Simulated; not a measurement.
In plane-wave PAW r²SCAN+D4, Te in the trigonal Se type structure (P3_121) relaxes to a = 4.517 Å, c = 5.923 Å.

The Kohn–Sham gap is 0.41 eV (indirect). The valence maximum lies on the H–K line, 6 % of the way from H and the conduction minimum at H (2 equivalent valleys).

Measured, for comparison: gap (eV) 0.33 [compiled measured gap; temperature not stated; as given in Manish Kothakonda, Aaron D. Kaplan, Eric B. Isaacs et al., ACS Materials Au (2022), arXiv:2208.02841] against 0.41 (no spin–orbit coupling); V (Å³/atom) 33.30 [static lattice; 0 K; as given in K. Lejaeghere, V. Van Speybroeck, G. Van Oost et al., Critical reviews in solid state and materials sciences (2013), arXiv:1204.2733] against 34.89. The calculation is for a static lattice.

Symmetry was held in the r²SCAN+D4 relaxation. Scalar-relativistic: spin–orbit coupling is off unless named, which matters more the heavier the elements.

Potentials: the later of the program's two PAW sets.
